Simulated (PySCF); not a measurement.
# CH3CH2CHFCH3: NMR shifts at several levels of theory

Aim: compute the NMR shifts of CH3CH2CHFCH3 (`CC[C@H](C)F`) at several levels, and see how far they spread and what each costs.

The runs use PySCF 2.14.0, with density-fitted response routines of our own; the level of theory stands in each step. All values are computed, except where a source is named. Atoms are numbered from 0 throughout.

**What was measured.**

G. Saielli, R. Bini, A. Bagno, Computational 19F NMR. 2. Organic compounds, RSC Adv. 2014, ESI (exp. from Berger-Braun-Kalinowski 1994 and Everett 1995) reports: ¹⁹F shift of F4 against CFCl3 (phase not stated) -173.2 ppm.

The runs below are set against these values where they give the same quantity.

## Step 1: The starting structure

14 atoms, charge 0, multiplicity 1; geometry from: MMFF94s.

Bonds of the start (Å): C0–C1 1.52, C1–C2 1.53, C2–C3 1.52, C2–F4 1.36, C0–H5 1.09, C0–H6 1.09, C0–H7 1.09, C1–H8 1.10, C1–H9 1.10, C2–H10 1.10, C3–H11 1.09, C3–H12 1.09, C3–H13 1.09.

## Step 2: Relaxing the molecule at PBE0-D3(BJ)/def2-SVP

The job: settings as JSON, then the geometry in Å.

```
{"job": {"xc": "PBE0", "basis": "def2-SVP", "d3": "d3bj", "grid": 1, "kind": "geom"}, "charge": 0, "multiplicity": 1}
C      1.900394    -0.260577    -0.246288
C      0.618924     0.329703     0.322646
C     -0.617152    -0.292244    -0.318575
C     -1.900489     0.316127     0.216398
F     -0.632806    -1.624080    -0.031132
H      1.968120    -0.084246    -1.324548
H      1.948959    -1.339940    -0.070631
H      2.772589     0.199681     0.228511
H      0.620005     1.414141     0.164779
H      0.604181     0.150238     1.403989
H     -0.582315    -0.189889    -1.408297
H     -1.953190     1.387881     0.003130
H     -2.767184    -0.174248    -0.238279
H     -1.980035     0.167453     1.298297
```

Command:

```sh
$ OMP_NUM_THREADS=1 python probes_run.py task.json out
```

One launch serves the whole session: the jobs run in the order shown.

Output:

```text
step   0  E = -257.21773857  max force = 0.020429
step   1  E = -257.21922493  max force = 0.003594
step   2  E = -257.21930751  max force = 0.000778
step   3  E = -257.21931415  max force = 0.000303
optimisation converged
```

It took 25 s on 1 thread of Intel Xeon Platinum 8259CL at 2.50GHz, shared host; peak memory 0.48 GiB.

Step by step:

| step | energy from step 0 (eV) | largest force component (eV/Å) |
| --- | --- | --- |
| 0 | 0.0000 | 1.0505 |
| 1 | -0.0404 | 0.1848 |
| 2 | -0.0427 | 0.0400 |
| 3 | -0.0429 | 0.0156 |

Close pairs (by a distance rule), those that changed most:

| bond | before (Å) | after (Å) | change (Å) |
| --- | --- | --- | --- |
| C2–F4 | 1.363 | 1.387 | +0.025 |
| C2–H10 | 1.095 | 1.107 | +0.012 |
| C1–C2 | 1.525 | 1.516 | -0.009 |
| C1–H9 | 1.096 | 1.104 | +0.008 |
| C0–H5 | 1.095 | 1.102 | +0.007 |
| C1–H8 | 1.096 | 1.103 | +0.007 |
| C2–C3 | 1.518 | 1.511 | -0.007 |
| C3–H11 | 1.094 | 1.100 | +0.006 |

The next job starts from the end point, and lists it.

| at the end point | value |
| --- | --- |
| point group (found at 0.08 Å tolerance) | C1 |
| rotational constants (GHz, main isotopes) | 8.259, 3.483, 2.702 |
| dipole moment (D) | 1.71 |

## Step 3: NMR shieldings: HF/pcSseg-1

The job: settings as JSON, then the geometry in Å.

```
{"job": {"kind": "nmr", "xc": "HF", "basis": "pcSseg-1", "pop": false}, "charge": 0, "multiplicity": 1}
C      1.905044    -0.278822    -0.275400
C      0.634226     0.337238     0.284140
C     -0.628837    -0.274572    -0.290230
C     -1.903149     0.316212     0.265513
F     -0.622011    -1.635440    -0.021268
H      1.979110    -0.124681    -1.363968
H      1.920449    -1.362510    -0.090342
H      2.801780     0.160103     0.186093
H      0.610171     1.422733     0.089451
H      0.602614     0.216324     1.381000
H     -0.616281    -0.172920    -1.392458
H     -1.970433     1.388549     0.029747
H     -2.780552    -0.189467    -0.162194
H     -1.934631     0.197945     1.359452
```

Level: GIAO HF/pcSseg-1 NMR shielding, non-relativistic, gas phase.

Output:

```text
final grid: 104784 points
cycle   1  E = -256.0335320476  dE =  6.694e-01  |g| = 5.696e-01  |ddm| = 2.876e+00
cycle   2  E = -256.0998526900  dE = -6.632e-02  |g| = 3.194e-01  |ddm| = 5.108e-01
cycle   3  E = -256.1162349710  dE = -1.638e-02  |g| = 6.178e-02  |ddm| = 1.974e-01
cycle   4  E = -256.1173423650  dE = -1.107e-03  |g| = 1.095e-02  |ddm| = 6.158e-02
cycle   5  E = -256.1173784137  dE = -3.605e-05  |g| = 2.855e-03  |ddm| = 1.455e-02
cycle   6  E = -256.1173814823  dE = -3.069e-06  |g| = 8.050e-04  |ddm| = 4.163e-03
cycle   7  E = -256.1173817869  dE = -3.046e-07  |g| = 2.109e-04  |ddm| = 1.642e-03
cycle   8  E = -256.1173818108  dE = -2.386e-08  |g| = 5.234e-05  |ddm| = 3.881e-04
cycle   9  E = -256.1173818119  dE = -1.106e-09  |g| = 1.173e-05  |ddm| = 7.480e-05
cycle  10  E = -256.1173818119  dE = -6.037e-11  |g| = 2.762e-06  |ddm| = 2.445e-05
converged SCF energy = -256.1173818119

GIAO shielding tensors (ppm)
atom      isotropic    diamagn.    paramagn.     s11        s22        s33       span
  0 C      178.571     243.864     -65.293    166.992    178.928    189.794     22.802
  1 C      160.783     247.828     -87.045    150.438    154.769    177.142     26.703
  2 C      109.444     241.752    -132.308     79.033     98.211    151.088     72.055
  3 C      168.162     245.559     -77.396    152.361    162.634    189.492     37.131
  4 F      418.599     476.993     -58.394    410.036    411.314    434.446     24.409
  5 H       30.785      29.343       1.442     26.456     28.368     37.530     11.074
  6 H       30.108      29.163       0.945     25.016     29.396     35.911     10.895
  7 H       30.582      28.418       2.164     25.766     27.745     38.234     12.468
  8 H       30.792      32.001      -1.209     25.620     30.479     36.276     10.657
  9 H       30.335      31.757      -1.423     25.938     30.126     34.940      9.002
 10 H       27.818      31.171      -3.353     25.951     26.460     31.044      5.093
 11 H       30.849      29.487       1.361     26.669     28.678     37.199     10.530
 12 H       29.924      28.395       1.529     25.671     27.372     36.728     11.057
 13 H       30.297      29.417       0.880     26.535     28.752     35.604      9.069
```

Wall time 5.3 s (1 thread of Intel Xeon Platinum 8259CL at 2.50GHz, shared host); peak memory 0.64 GiB.

The references, computed at this level on geometries of the same kind, shield at (ppm): ¹H TMS 31.69, ¹³C TMS 190.8, ¹⁹F CFCl3 246.4. Their shielding less the atom's gives the shift. The references are single molecules in the gas phase, so shifts against H2O, NH3, PH3, H3PO4 or CFCl3 are not on the usual liquid scales and can be off by tens of ppm. Atoms listed in one row are averaged.

| atoms | environment | σ (ppm) | δ (ppm) | measured |
| --- | --- | --- | --- | --- |
| C2 | sp3 CH bonded to F | 109.4 | 81.4 | – |
| C1 | sp3 CH2 | 160.8 | 30.1 | – |
| C3 | methyl carbon | 168.2 | 22.7 | – |
| C0 | methyl carbon | 178.6 | 12.3 | – |
| H10 | hydrogen on an sp3 CH bonded to F | 27.82 | 3.87 | – |
| H9 | hydrogen on an sp3 CH2 | 30.33 | 1.35 | – |
| H11, H12, H13 | hydrogen on a methyl carbon | 30.36 | 1.33 | – |
| H5, H6, H7 | hydrogen on a methyl carbon | 30.49 | 1.19 | – |
| H8 | hydrogen on an sp3 CH2 | 30.79 | 0.89 | – |
| F4 | fluorine on an sp3 carbon | 418.6 | -172.2 | -173.2 |

Measured values: G. Saielli, R. Bini, A. Bagno, Computational 19F NMR. 2. Organic compounds, RSC Adv. 2014, ESI (exp. from Berger-Braun-Kalinowski 1994 and Everett 1995), against CFCl3.

## Step 4: Nuclear shieldings: LDA/pcSseg-1

The job, as its differences from that of step 3:

```diff
@@ -1,2 +1,2 @@
-{"job": {"kind": "nmr", "xc": "HF", "basis": "pcSseg-1", "pop": false}, "charge": 0, "multiplicity": 1}
+{"job": {"kind": "nmr", "xc": "LDA", "basis": "pcSseg-1", "pop": false}, "charge": 0, "multiplicity": 1}
 C      1.905044    -0.278822    -0.275400
```

With the program's defaults for keys left out, this is: GIAO LDA/pcSseg-1 NMR shielding, non-relativistic, gas phase.

Output:

```text
coarse grid: 11016 points
cycle   1  E = -255.3822743242  dE =  1.758e-01  |g| = 6.667e-01  |ddm| = 3.042e+00
cycle   2  E = -255.2336411628  dE =  1.486e-01  |g| = 1.074e+00  |ddm| = 1.477e+00
cycle   3  E = -255.4836133585  dE = -2.500e-01  |g| = 1.016e-01  |ddm| = 9.649e-01
cycle   4  E = -255.4849910458  dE = -1.378e-03  |g| = 4.716e-02  |ddm| = 9.757e-02
cycle   5  E = -255.4854014631  dE = -4.104e-04  |g| = 5.539e-03  |ddm| = 3.694e-02
cycle   6  E = -255.4854056075  dE = -4.144e-06  |g| = 3.247e-03  |ddm| = 6.856e-03
cycle   7  E = -255.4854080657  dE = -2.458e-06  |g| = 3.856e-04  |ddm| = 2.632e-03
final grid: 104784 points
cycle   8  E = -255.5302983597  dE = -4.705e-05  |g| = 6.046e-03  |ddm| = 2.671e-02
cycle   9  E = -255.5302805530  dE =  1.781e-05  |g| = 1.168e-02  |ddm| = 1.180e-02
cycle  10  E = -255.5303056155  dE = -2.506e-05  |g| = 9.110e-04  |ddm| = 7.900e-03
cycle  11  E = -255.5303057747  dE = -1.592e-07  |g| = 2.152e-04  |ddm| = 8.587e-04
cycle  12  E = -255.5303057834  dE = -8.744e-09  |g| = 2.194e-05  |ddm| = 1.553e-04
cycle  13  E = -255.5303057835  dE = -8.333e-11  |g| = 1.171e-05  |ddm| = 3.157e-05
converged SCF energy = -255.5303057835

GIAO shielding tensors (ppm)
atom      isotropic    diamagn.    paramagn.     s11        s22        s33       span
  0 C      170.031     246.449     -76.418    155.541    169.611    184.940     29.399
  1 C      145.171     250.342    -105.171    132.892    136.301    166.321     33.429
  2 C       82.680     243.554    -160.874     47.460     67.593    132.987     85.527
  3 C      157.094     248.771     -91.677    138.036    148.571    184.674     46.638
  4 F      366.985     474.940    -107.955    346.310    357.892    396.753     50.443
  5 H       30.078      28.867       1.211     26.033     27.725     36.475     10.442
  6 H       29.359      28.894       0.466     24.615     28.727     34.736     10.120
  7 H       29.830      27.732       2.099     25.253     27.317     36.921     11.668
  8 H       29.572      31.366      -1.794     24.543     29.851     34.323      9.780
  9 H       29.419      31.215      -1.796     25.292     29.591     33.374      8.082
 10 H       26.296      30.564      -4.268     24.566     25.137     29.184      4.618
 11 H       29.912      29.082       0.830     25.978     27.997     35.760      9.782
 12 H       29.188      27.881       1.308     25.409     26.700     35.456     10.047
 13 H       29.624      29.197       0.427     26.415     28.211     34.245      7.829
```

Run time: 16 s. Hardware: 1 thread of Intel Xeon Platinum 8259CL at 2.50GHz, shared host; peak memory 0.64 GiB.

This run: δ C2 98.0, C1 35.5, C3 23.6, C0 10.7, H10 4.53, H9 1.41 ppm.

## Step 5: Shielding tensors: PBE/pcSseg-1

The job, as its differences from that of step 4:

```diff
@@ -1,2 +1,2 @@
-{"job": {"kind": "nmr", "xc": "LDA", "basis": "pcSseg-1", "pop": false}, "charge": 0, "multiplicity": 1}
+{"job": {"kind": "nmr", "xc": "PBE", "basis": "pcSseg-1", "pop": false}, "charge": 0, "multiplicity": 1}
 C      1.905044    -0.278822    -0.275400
```

With the program's defaults for keys left out, this is: GIAO PBE/pcSseg-1 NMR shielding, non-relativistic, gas phase.

Output:

```text
coarse grid: 11016 points
cycle   1  E = -257.1992491171  dE =  1.749e-01  |g| = 6.524e-01  |ddm| = 3.040e+00
cycle   2  E = -257.0656440542  dE =  1.336e-01  |g| = 1.046e+00  |ddm| = 1.467e+00
cycle   3  E = -257.2932255311  dE = -2.276e-01  |g| = 1.074e-01  |ddm| = 9.564e-01
cycle   4  E = -257.2949674013  dE = -1.742e-03  |g| = 4.392e-02  |ddm| = 1.015e-01
cycle   5  E = -257.2953371829  dE = -3.698e-04  |g| = 5.189e-03  |ddm| = 3.412e-02
cycle   6  E = -257.2953411342  dE = -3.951e-06  |g| = 2.906e-03  |ddm| = 6.539e-03
final grid: 104784 points
cycle   7  E = -257.3443152279  dE = -1.815e-05  |g| = 1.743e-02  |ddm| = 3.414e-02
cycle   8  E = -257.3441722108  dE =  1.430e-04  |g| = 3.176e-02  |ddm| = 3.558e-02
cycle   9  E = -257.3443831528  dE = -2.109e-04  |g| = 2.870e-03  |ddm| = 2.297e-02
cycle  10  E = -257.3443846221  dE = -1.469e-06  |g| = 3.491e-04  |ddm| = 2.502e-03
cycle  11  E = -257.3443846430  dE = -2.085e-08  |g| = 7.547e-05  |ddm| = 3.070e-04
cycle  12  E = -257.3443846443  dE = -1.281e-09  |g| = 2.437e-05  |ddm| = 7.814e-05
cycle  13  E = -257.3443846444  dE = -1.372e-10  |g| = 2.633e-06  |ddm| = 2.103e-05
converged SCF energy = -257.3443846444

GIAO shielding tensors (ppm)
atom      isotropic    diamagn.    paramagn.     s11        s22        s33       span
  0 C      167.485     245.563     -78.078    153.770    166.739    181.946     28.177
  1 C      144.749     249.556    -104.807    133.277    136.672    164.299     31.021
  2 C       85.209     243.259    -158.049     51.658     71.356    132.614     80.955
  3 C      156.045     247.792     -91.748    138.565    147.550    182.020     43.454
  4 F      365.511     475.084    -109.573    341.438    362.436    392.659     51.221
  5 H       30.416      29.292       1.125     26.579     28.154     36.516      9.937
  6 H       29.714      29.315       0.400     25.168     29.141     34.833      9.665
  7 H       30.177      28.058       2.119     25.824     27.760     36.946     11.122
  8 H       29.959      31.794      -1.834     25.143     30.212     34.522      9.380
  9 H       29.819      31.658      -1.840     25.851     29.986     33.619      7.768
 10 H       26.786      31.082      -4.296     25.116     25.610     29.633      4.516
 11 H       30.256      29.492       0.763     26.473     28.418     35.876      9.404
 12 H       29.578      28.214       1.364     25.973     27.199     35.563      9.590
 13 H       30.001      29.609       0.392     26.923     28.654     34.426      7.504
```

Run time: 22 s. Hardware: 1 thread of Intel Xeon Platinum 8259CL at 2.50GHz, shared host; peak memory 0.64 GiB.

Key values: δ C2 94.8, C1 35.3, C3 24.0, C0 12.5, H10 4.41, H9 1.38 ppm.

## Step 6: Shielding tensors: BLYP/pcSseg-1

The job, as its differences from that of step 5:

```diff
@@ -1,2 +1,2 @@
-{"job": {"kind": "nmr", "xc": "PBE", "basis": "pcSseg-1", "pop": false}, "charge": 0, "multiplicity": 1}
+{"job": {"kind": "nmr", "xc": "BLYP", "basis": "pcSseg-1", "pop": false}, "charge": 0, "multiplicity": 1}
 C      1.905044    -0.278822    -0.275400
```

Level: GIAO BLYP/pcSseg-1 NMR shielding, non-relativistic, gas phase.

Output:

```text
coarse grid: 11016 points
cycle   1  E = -257.3980006258  dE =  1.748e-01  |g| = 6.953e-01  |ddm| = 3.062e+00
cycle   2  E = -257.2360456758  dE =  1.620e-01  |g| = 1.141e+00  |ddm| = 1.596e+00
cycle   3  E = -257.5017243113  dE = -2.657e-01  |g| = 1.206e-01  |ddm| = 1.069e+00
cycle   4  E = -257.5038672125  dE = -2.143e-03  |g| = 4.942e-02  |ddm| = 1.136e-01
cycle   5  E = -257.5043488389  dE = -4.816e-04  |g| = 6.102e-03  |ddm| = 3.959e-02
cycle   6  E = -257.5043544900  dE = -5.651e-06  |g| = 3.238e-03  |ddm| = 7.450e-03
cycle   7  E = -257.5043569526  dE = -2.463e-06  |g| = 4.552e-04  |ddm| = 2.687e-03
final grid: 104784 points
cycle   8  E = -257.5584410971  dE = -3.104e-05  |g| = 1.266e-02  |ddm| = 2.936e-02
cycle   9  E = -257.5583653866  dE =  7.571e-05  |g| = 2.380e-02  |ddm| = 2.446e-02
cycle  10  E = -257.5584735577  dE = -1.082e-04  |g| = 1.966e-03  |ddm| = 1.635e-02
cycle  11  E = -257.5584742881  dE = -7.304e-07  |g| = 2.365e-04  |ddm| = 1.680e-03
cycle  12  E = -257.5584742994  dE = -1.134e-08  |g| = 3.796e-05  |ddm| = 2.127e-04
cycle  13  E = -257.5584742996  dE = -2.044e-10  |g| = 2.570e-05  |ddm| = 5.425e-05
converged SCF energy = -257.5584742996

GIAO shielding tensors (ppm)
atom      isotropic    diamagn.    paramagn.     s11        s22        s33       span
  0 C      162.020     244.464     -82.444    148.083    161.098    176.879     28.796
  1 C      138.663     248.768    -110.105    127.148    130.338    158.503     31.355
  2 C       78.789     242.713    -163.925     45.451     65.177    125.738     80.288
  3 C      150.628     246.769     -96.141    132.923    141.733    177.228     44.305
  4 F      363.801     475.818    -112.017    337.596    361.316    392.490     54.894
  5 H       30.548      29.492       1.056     26.893     28.380     36.371      9.479
  6 H       29.841      29.519       0.322     25.474     29.349     34.701      9.227
  7 H       30.316      28.106       2.210     26.158     28.022     36.768     10.610
  8 H       30.103      31.964      -1.861     25.471     30.459     34.378      8.906
  9 H       29.973      31.845      -1.872     26.167     30.216     33.536      7.369
 10 H       26.961      31.261      -4.300     25.346     25.819     29.717      4.371
 11 H       30.392      29.702       0.689     26.769     28.656     35.750      8.981
 12 H       29.735      28.263       1.473     26.308     27.466     35.432      9.124
 13 H       30.148      29.832       0.316     27.224     28.891     34.331      7.108
```

It took 21 s on 1 thread of Intel Xeon Platinum 8259CL at 2.50GHz, shared host; peak memory 0.64 GiB.

This run: δ C2 96.5, C1 36.7, C3 24.7, C0 13.3, H10 4.40, H9 1.39 ppm.

## Step 7: Shielding tensors: BP86/pcSseg-1

The job, as its differences from that of step 6:

```diff
@@ -1,2 +1,2 @@
-{"job": {"kind": "nmr", "xc": "BLYP", "basis": "pcSseg-1", "pop": false}, "charge": 0, "multiplicity": 1}
+{"job": {"kind": "nmr", "xc": "BP86", "basis": "pcSseg-1", "pop": false}, "charge": 0, "multiplicity": 1}
 C      1.905044    -0.278822    -0.275400
```

Method: GIAO BP86/pcSseg-1 NMR shielding, non-relativistic, gas phase.

Output:

```text
coarse grid: 11016 points
cycle   1  E = -257.5206489292  dE =  1.750e-01  |g| = 6.487e-01  |ddm| = 3.042e+00
cycle   2  E = -257.3939593059  dE =  1.267e-01  |g| = 1.040e+00  |ddm| = 1.384e+00
cycle   3  E = -257.6114718451  dE = -2.175e-01  |g| = 1.131e-01  |ddm| = 9.010e-01
cycle   4  E = -257.6134748633  dE = -2.003e-03  |g| = 4.238e-02  |ddm| = 1.030e-01
cycle   5  E = -257.6138209495  dE = -3.461e-04  |g| = 5.163e-03  |ddm| = 3.310e-02
cycle   6  E = -257.6138250585  dE = -4.109e-06  |g| = 2.833e-03  |ddm| = 6.296e-03
final grid: 104784 points
cycle   7  E = -257.6622888220  dE = -5.084e-05  |g| = 8.288e-03  |ddm| = 3.028e-02
cycle   8  E = -257.6622565629  dE =  3.226e-05  |g| = 1.478e-02  |ddm| = 1.718e-02
cycle   9  E = -257.6623046593  dE = -4.810e-05  |g| = 1.301e-03  |ddm| = 1.082e-02
cycle  10  E = -257.6623049072  dE = -2.478e-07  |g| = 3.115e-04  |ddm| = 1.205e-03
cycle  11  E = -257.6623049225  dE = -1.533e-08  |g| = 4.780e-05  |ddm| = 2.256e-04
cycle  12  E = -257.6623049230  dE = -4.585e-10  |g| = 2.199e-05  |ddm| = 5.825e-05
converged SCF energy = -257.6623049230

GIAO shielding tensors (ppm)
atom      isotropic    diamagn.    paramagn.     s11        s22        s33       span
  0 C      167.030     245.917     -78.887    153.518    166.410    181.161     27.643
  1 C      144.592     250.029    -105.437    133.039    136.597    164.139     31.100
  2 C       84.908     243.580    -158.671     50.935     71.041    132.749     81.814
  3 C      155.577     248.129     -92.552    138.128    147.402    181.202     43.073
  4 F      367.509     475.343    -107.834    345.211    364.927    392.389     47.177
  5 H       30.471      29.387       1.084     26.636     28.228     36.549      9.914
  6 H       29.771      29.392       0.379     25.232     29.205     34.875      9.643
  7 H       30.247      28.112       2.135     25.908     27.820     37.011     11.103
  8 H       30.046      31.924      -1.878     25.258     30.278     34.602      9.345
  9 H       29.875      31.786      -1.911     25.922     30.039     33.663      7.742
 10 H       26.856      31.176      -4.320     25.223     25.681     29.664      4.441
 11 H       30.331      29.587       0.743     26.558     28.491     35.943      9.385
 12 H       29.632      28.266       1.367     26.026     27.271     35.600      9.573
 13 H       30.042      29.697       0.345     26.957     28.703     34.467      7.511
```

It took 20 s on 1 thread of Intel Xeon Platinum 8259CL at 2.50GHz, shared host; peak memory 0.64 GiB.

Key values: δ C2 94.8, C1 35.2, C3 24.2, C0 12.7, H10 4.41, H9 1.39 ppm.

## Step 8: Nuclear shieldings: OPBE/pcSseg-1

The job, as its differences from that of step 7:

```diff
@@ -1,2 +1,2 @@
-{"job": {"kind": "nmr", "xc": "BP86", "basis": "pcSseg-1", "pop": false}, "charge": 0, "multiplicity": 1}
+{"job": {"kind": "nmr", "xc": "OPBE", "basis": "pcSseg-1", "pop": false}, "charge": 0, "multiplicity": 1}
 C      1.905044    -0.278822    -0.275400
```

Level: GIAO OPBE/pcSseg-1 NMR shielding, non-relativistic, gas phase.

Output:

```text
coarse grid: 11016 points
cycle   1  E = -257.4354310055  dE =  1.564e-01  |g| = 6.247e-01  |ddm| = 3.025e+00
cycle   2  E = -257.3264274467  dE =  1.090e-01  |g| = 9.858e-01  |ddm| = 1.430e+00
cycle   3  E = -257.5196952623  dE = -1.933e-01  |g| = 1.034e-01  |ddm| = 9.132e-01
cycle   4  E = -257.5215525192  dE = -1.857e-03  |g| = 3.922e-02  |ddm| = 1.015e-01
cycle   5  E = -257.5218565664  dE = -3.040e-04  |g| = 5.371e-03  |ddm| = 3.000e-02
cycle   6  E = -257.5218614382  dE = -4.872e-06  |g| = 2.559e-03  |ddm| = 6.625e-03
final grid: 104784 points
cycle   7  E = -257.5457640817  dE = -1.429e-04  |g| = 1.508e-02  |ddm| = 4.586e-02
cycle   8  E = -257.5457106194  dE =  5.346e-05  |g| = 2.159e-02  |ddm| = 3.237e-02
cycle   9  E = -257.5458119137  dE = -1.013e-04  |g| = 1.237e-03  |ddm| = 1.998e-02
cycle  10  E = -257.5458121491  dE = -2.354e-07  |g| = 6.757e-04  |ddm| = 1.390e-03
cycle  11  E = -257.5458122406  dE = -9.147e-08  |g| = 1.111e-04  |ddm| = 5.258e-04
cycle  12  E = -257.5458122427  dE = -2.107e-09  |g| = 3.800e-05  |ddm| = 1.080e-04
cycle  13  E = -257.5458122430  dE = -3.056e-10  |g| = 8.032e-06  |ddm| = 3.480e-05
converged SCF energy = -257.5458122430

GIAO shielding tensors (ppm)
atom      isotropic    diamagn.    paramagn.     s11        s22        s33       span
  0 C      172.299     246.213     -73.914    159.518    171.393    185.986     26.468
  1 C      152.156     249.925     -97.769    141.340    145.233    169.894     28.553
  2 C       95.348     243.791    -148.443     62.526     82.173    141.346     78.821
  3 C      162.168     248.223     -86.055    146.337    154.333    185.832     39.495
  4 F      371.085     474.587    -103.502    348.942    372.074    392.240     43.298
  5 H       30.450      29.276       1.174     26.531     28.154     36.665     10.134
  6 H       29.765      29.253       0.511     25.131     29.137     35.027      9.896
  7 H       30.229      28.183       2.046     25.811     27.723     37.153     11.342
  8 H       30.017      31.788      -1.771     25.104     30.108     34.838      9.734
  9 H       29.836      31.635      -1.799     25.748     29.902     33.859      8.110
 10 H       26.863      31.128      -4.265     25.160     25.639     29.789      4.629
 11 H       30.298      29.435       0.863     26.415     28.398     36.082      9.668
 12 H       29.629      28.307       1.322     25.917     27.210     35.760      9.843
 13 H       30.029      29.518       0.512     26.812     28.625     34.651      7.838
```

It took 23 s on 1 thread of Intel Xeon Platinum 8259CL at 2.50GHz, shared host; peak memory 0.64 GiB.

This run: δ C2 89.8, C1 33.0, C3 23.0, C0 12.8, H10 4.37, H9 1.39 ppm.

(Part 1 of 2 ends here.)
